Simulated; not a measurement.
# BSiNH (quartet): trial inputs and their diagnosis

2 inputs are run for BSiNH (quartet) as typed; the log has to tell whether the result can be used and what must change.

The runs use an electronic-structure code, Gaussian basis; the settings change from run to run.

20 further runs of the same task are left out: 9 that didn't finish, 11 set aside as unsound or not needed.

### Step 1. What is computed

The geometry is a PBE0/def2-TZVP stationary point (not a proven minimum).

4 atoms, charge 0, spin multiplicity 4.

Atoms are counted from 1 here; the program's logs count them from 0.

Bond lengths: N1–B2 1.336 Å, N1–Si3 1.777 Å, B2–Si3 2.063 Å, B2–H4 1.181 Å. Angles: B2–N1–Si3 81.7°, N1–B2–Si3 58.5°, N1–B2–H4 153.5°, Si3–B2–H4 148.1°, N1–Si3–B2 39.9°.

### Step 2. Attempt 1

File in.yaml:

```yaml
crystal:
  periodic: [false, false, false]
  atoms:
    - {symbol: N, position_ang: [0.000000, -0.402086, 0.352147]}
    - {symbol: B, position_ang: [0.000000, 0.250824, 0.623302]}
    - {symbol: Si, position_ang: [0.000000, 0.080282, -0.454864]}
    - {symbol: H, position_ang: [0.000000, 0.660246, 1.095442]}
basis:
  gaussian: {orbitals: cc-pVDZ, fitting: {mean_field: def2-universal-jkfit}}
magnetization: {spin_polarized: true, initial_magnetization: 3}
hamiltonian: {xc: hf}
scf: {lower_state_search: off}
output: {orbitals: {seedname: orbitals}}
```

The run is started by

```console
$ dft run in.yaml --threads 1 --pin off --events-out ev --progress --plain --max-ram 2393MiB
```

Output:

```text
Functional definition: HF
  name "HF"
  cite "Fock, Z. Phys. 61, 126 (1930) doi:10.1007/BF01340294"
  parent pbe
  exchange = exact_x
  correlation = 0
these checks for a lower state are left out or cut short: stability, starts, cluster_reference, orbital_swaps, neighbouring_geometries, increment
298 factors; integrals over basis functions are off by at most 4.3e-2 eV
mean field evaluation 1: about -9894.6710 eV, gradient 6.4e1 eV
mean field evaluation 2: about -9905.6871 eV, gradient 4.4e1 eV
mean field evaluation 4: about -9914.0653 eV, gradient 2.9e0 eV
mean field evaluation 8: about -9914.3721 eV, gradient 2.1e-3 eV
mean field -9914.37206304 eV, -364.3464531140 hartree, gradient 2.9e-6 eV, S^2 3.759327; 0 other end points of the search recorded, 0 dependent functions left out
reference -9914.37206304 eV, -364.3464531140 hartree; 15, 12 occupied and 36, 39 virtual orbitals, 298 factors
Total energy: -9914.37206304 eV, -364.3464531140 hartree
Checks for a lower state left out: stability, starts, cluster_reference, orbital_swaps, neighbouring_geometries, increment
```

Run time: 0.15 s. Hardware: 1 thread of Arm Neoverse V2, shared host.

Diagnosis: The run converged, which proves nothing about the input. The coordinates are scaled by the bohr-ångström factor. The shortest distance is 0.62 Å, against 1.18 Å in the geometry of step 1. Its energy belongs to another geometry. To mend it, restore the coordinates in ångström.

### Step 3. Attempt 2

File in.yaml:

```yaml
crystal:
  periodic: [false, false, false]
  atoms:
    - {symbol: N, position_ang: [0.000000, -0.759800, 0.665432]}
    - {symbol: B, position_ang: [0.000000, 0.473968, 1.177819]}
    - {symbol: Si, position_ang: [0.000000, 0.151704, -0.859531]}
    - {symbol: H, position_ang: [0.000000, 1.247631, 2.069996]}
basis:
  gaussian: {orbitals: aug-cc-pVTZ}
magnetization: {spin_polarized: false, initial_magnetization: 3}
correlation: {method: fci, electrons: all}
output: {forces: true}
```

Same command.

Output:

```text
Functional definition: HF
  name "HF"
  cite "Fock, Z. Phys. 61, 126 (1930) doi:10.1007/BF01340294"
  parent pbe
  exchange = exact_x
  correlation = 0
1911 factors; integrals over basis functions are off by at most 2.0e-7 eV
mean field evaluation 1: about -10023.6005 eV, gradient 3.6e1 eV
mean field evaluation 2: about -10023.6048 eV, gradient 3.6e1 eV
mean field evaluation 4: about -10028.2778 eV, gradient 6.2e0 eV
mean field evaluation 8: about -10028.7234 eV, gradient 3.9e-1 eV
mean field evaluation 16: about -10028.7328 eV, gradient 1.7e-5 eV
mean field evaluation 32: about -10028.5739 eV, gradient 1.5e0 eV
mean field evaluation 64: about -10027.4929 eV, gradient 3.1e-1 eV
mean field -10028.73284724 eV, -368.5491344168 hartree, gradient 2.7e-6 eV, S^2 3.750000; 6 other end points of the search recorded, 0 dependent functions left out
mean field evaluation 96: about -10028.9517 eV, gradient 1.7e-2 eV
reference -10028.73284724 eV, -368.5491344168 hartree; 15, 12 occupied and 150, 153 virtual orbitals, 1911 factors
Error: with the densities for the forces the run needs 58.59 GiB of the host's memory, and 2.33 GiB are given
refused for memory
```

It took 29 s on 1 thread of Arm Neoverse V2, shared host; peak memory 0.48 GiB.

What is wrong: The run was refused for memory. The method is too large for the memory allowed. Fix: freeze cores, shrink the basis or take a lower level.

### Step 4. How the runs ended

```csv
attempt,level,ended,cause,time
1,HF/cc-pVDZ,converged,the coordinates are scaled by the bohr-ångström factor,0.15 s
2,FCI/aug-cc-pVTZ,out of memory,the method is too large for the memory allowed,29 s
```

1 converged, 1 out of memory. The input that converges on a wrong geometry or spin is the dangerous one: no error points at it, so geometry and ⟨S²⟩ have to be checked.
